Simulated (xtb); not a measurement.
xtb input (GFN2-xTB):

```bash
xtb mol.xyz --gfn 2 --sp --chrg 1 --uhf 0
```
mol.xyz:
```
4

C     -0.01202512     0.01427588    -0.50049704
N      0.01768870    -0.02099952     0.73622056
H      0.86542630     0.31503146    -1.08858367
H     -0.91709646    -0.25369010    -1.06197802
```

Output:

```
           -------------------------------------------------
          |                Calculation Setup                |
           -------------------------------------------------

           -------------------------------------------------
          |                 G F N 2 - x T B                 |
           -------------------------------------------------

        Reference                      10.1021/acs.jctc.8b01176
      * Hamiltonian:
        H0-scaling (s, p, d)           1.850000    2.230000    2.230000
        zeta-weighting                 0.500000
      * Dispersion:
        s8                             2.700000
        a1                             0.520000
        a2                             5.000000
        s9                             5.000000
      * Repulsion:
        kExp                           1.500000    1.000000
        rExp                           1.000000
      * Coulomb:
        alpha                          2.000000
        third order                    shell-resolved
        anisotropic                    true
        a3                             3.000000
        a5                             4.000000
        cn-shift                       1.200000
        cn-exp                         4.000000
        max-rad                        5.000000

          ...................................................
          :                      SETUP                      :
          :.................................................:
          :  # basis functions                  10          :
          :  # atomic orbitals                  10          :
          :  # shells                            6          :
          :  # electrons                        10          :
          :  max. iterations                   250          :
          :  Hamiltonian                  GFN2-xTB          :
          :  restarted?                      false          :
          :  GBSA solvation                  false          :
          :  PC potential                    false          :
          :  electronic temp.          300.0000000     K    :
          :  accuracy                    1.0000000          :
          :  -> integral cutoff          0.2500000E+02      :
          :  -> integral neglect         0.1000000E-07      :
          :  -> SCF convergence          0.1000000E-05 Eh   :
          :  -> wf. convergence          0.1000000E-03 e    :
          :  Broyden damping             0.4000000          :
          :  net charge                          1          :
          :  unpaired electrons                  0          :
          ...................................................

 iter      E             dE          RMSdq      gap      omega  full diag
   1     -5.3418705 -0.534187E+01  0.105E+01    2.38       0.0  T
   2     -5.3062392  0.356313E-01  0.828E+00    2.25       1.0  T
   3     -5.4852485 -0.179009E+00  0.426E+00    1.81       1.0  T
   4     -5.4964331 -0.111846E-01  0.836E-01    1.33       1.0  T
   5     -5.4974511 -0.101799E-02  0.253E-01    1.37       1.0  T
   6     -5.4974786 -0.275284E-04  0.427E-02    1.40       1.2  T
   7     -5.4974793 -0.662679E-06  0.655E-03    1.40       7.6  T
   8     -5.4974792  0.916248E-07  0.889E-03    1.40       5.6  T
   9     -5.4974794 -0.209642E-06  0.195E-03    1.40      25.7  T
  10     -5.4974794 -0.120489E-07  0.218E-04    1.40     229.4  T
  11     -5.4974794 -0.270353E-10  0.104E-05    1.40    4830.6  T

   *** convergence criteria satisfied after 11 iterations ***

         #    Occupation            Energy/Eh            Energy/eV
      -------------------------------------------------------------
         1        2.0000           -0.9856573             -26.8211
         2        2.0000           -0.8936835             -24.3184
         3        2.0000           -0.8653598             -23.5476
         4        2.0000           -0.8142945             -22.1581
         5        2.0000           -0.7628071             -20.7570 (HOMO)
         6                         -0.7114883             -19.3606 (LUMO)
         7                         -0.5904010             -16.0656
         8                         -0.1838123              -5.0018
         9                         -0.0482552              -1.3131
        10                          0.2082012               5.6654
      -------------------------------------------------------------
                  HL-Gap            0.0513188 Eh            1.3965 eV
             Fermi-level           -0.7371477 Eh          -20.0588 eV

 SCC (total)                   0 d,  0 h,  0 min,  0.003 sec
 SCC setup                      ...        0 min,  0.000 sec (  4.259%)
 Dispersion                     ...        0 min,  0.000 sec (  1.351%)
 classical contributions        ...        0 min,  0.000 sec (  0.837%)
 integral evaluation            ...        0 min,  0.000 sec ( 10.573%)
 iterations                     ...        0 min,  0.002 sec ( 61.771%)
 molecular gradient             ...        0 min,  0.000 sec ( 15.011%)
 printout                       ...        0 min,  0.000 sec (  5.746%)

         :::::::::::::::::::::::::::::::::::::::::::::::::::::
         ::                     SUMMARY                     ::
         :::::::::::::::::::::::::::::::::::::::::::::::::::::
         :: total energy              -5.412751252627 Eh    ::
         :: gradient norm              0.169557210636 Eh/a0 ::
         :: HOMO-LUMO gap              1.396455710984 eV    ::
         ::.................................................::
         :: SCC energy                -5.497479414607 Eh    ::
         :: -> isotropic ES            0.155380745032 Eh    ::
         :: -> anisotropic ES         -0.020168619561 Eh    ::
         :: -> anisotropic XC          0.031507184397 Eh    ::
         :: -> dispersion             -0.000443139296 Eh    ::
         :: repulsion energy           0.084728161979 Eh    ::
         :: add. restraining           0.000000000000 Eh    ::
         :: total charge               1.000000000000 e     ::
         :::::::::::::::::::::::::::::::::::::::::::::::::::::

           -------------------------------------------------
          |                Property Printout                |
           -------------------------------------------------

    * Orbital Energies and Occupations

         #    Occupation            Energy/Eh            Energy/eV
      -------------------------------------------------------------
         1        2.0000           -0.9856573             -26.8211
         2        2.0000           -0.8936835             -24.3184
         3        2.0000           -0.8653598             -23.5476
         4        2.0000           -0.8142945             -22.1581
         5        2.0000           -0.7628071             -20.7570 (HOMO)
         6                         -0.7114883             -19.3606 (LUMO)
         7                         -0.5904010             -16.0656
         8                         -0.1838123              -5.0018
         9                         -0.0482552              -1.3131
        10                          0.2082012               5.6654
      -------------------------------------------------------------
                  HL-Gap            0.0513188 Eh            1.3965 eV
             Fermi-level           -0.7371477 Eh          -20.0588 eV

     #   Z          covCN         q      C6AA      α(0)
     1   6 C        2.757     0.040    27.088     8.523
     2   7 N        0.910     0.234    17.428     6.038
     3   1 H        0.923     0.363     0.549     1.159
     4   1 H        0.923     0.363     0.549     1.159

 Mol. C6AA /au·bohr⁶  :        117.638617
 Mol. C8AA /au·bohr⁸  :       2775.188197
 Mol. α(0) /au        :         16.878756
Note: The following floating-point exceptions are signalling: IEEE_DENORMAL
normal termination of xtb

Wiberg/Mayer (AO) data.
largest (>0.10) Wiberg bond orders for each atom

 ---------------------------------------------------------------------------
     #   Z sym  total        # sym  WBO       # sym  WBO       # sym  WBO
 ---------------------------------------------------------------------------
     1   6 C    3.945 --     2 N    2.583     4 H    0.681     3 H    0.681
     2   7 N    2.878 --     1 C    2.583     3 H    0.147     4 H    0.147
     3   1 H    0.868 --     1 C    0.681     2 N    0.147
     4   1 H    0.868 --     1 C    0.681     2 N    0.147
 ---------------------------------------------------------------------------

Topologies differ in total number of bonds
Writing topology from bond orders to xtbtopo.mol

molecular dipole:
                 x           y           z       tot (Debye)
 q only:       -0.029       0.034      -1.186
   full:       -0.039       0.046      -1.616       4.111
molecular quadrupole (traceless):
                xx          xy          yy          xz          yz          zz
 q only:        0.211       0.982      -2.561       0.080      -0.164       2.350
  q+dip:        0.883       1.553      -3.500       0.086      -0.212       2.617
   full:        1.345       1.373      -2.528       0.035      -0.139       1.183

           -------------------------------------------------
          | TOTAL ENERGY               -5.412751252627 Eh   |
          | GRADIENT NORM               0.169557210636 Eh/α |
          | HOMO-LUMO GAP               1.396455710984 eV   |
           -------------------------------------------------

------------------------------------------------------------------------
------------------------------------------------------------------------
 total:
 SCF:
```

This state (charge 1, singlet) is run at the relaxed geometry of the species with charge 0 and multiplicity 2.
